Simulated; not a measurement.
With r²SCAN in a plane-wave PAW code, SnTe in the rock salt structure (Fm-3m) relaxes to a = 6.374 Å. Sn has 6 nearest neighbours from 3.19 Å (octahedral); Te has 6 nearest neighbours from 3.19 Å (octahedral). Against the elements it lies at -0.26 eV/atom, with no fitted shifts.

The Kohn–Sham gap is 0.14 eV (direct). The valence maximum lies at L and the conduction minimum at L (4 equivalent valleys). Electrons at the band edge weigh 0.065, 0.12, 0.12 mₑ (principal values). The hole mass is 0.018, 0.018, 0.068 mₑ (principal values).

The bulk modulus is 438 kbar. The relaxed-ion elastic constants in GPa are C11 = 126, C12 = 3.7, C44 = 18.4. The elastic constants imply a Debye temperature near 227 K.

Measured, for comparison: gap (eV) 0.30 [bulk gap, ARPES or transport; 0 K or low temperature; 4 K; as given in Yoichi Ando, Journal of the Physical Society of Japan (2013), arXiv:1304.5693] against 0.14 (no spin–orbit coupling); a (Å) 6.316 [room temperature; as given in Ayanesh Maiti, Ankita Singh, Kartik K. Iyer et al., Applied Physics Letters (2022), arXiv:2109.01420] against 6.374; B₀ (GPa) 37.8 [temperature not stated; as given in Cormac Toher, Corey Oses, Jose J. Plata et al., Physical Review Materials (2017), arXiv:1611.05714] against 43.8. The calculation is for a static lattice.

Symmetry was held in the r²SCAN relaxation. The volume moved by -29 % from the start of the relaxation. The references are the lowest solids computed at this level, not always the standard phases. Spin–orbit coupling is left out wherever it is not named.

Potentials: the later of the program's two PAW sets.
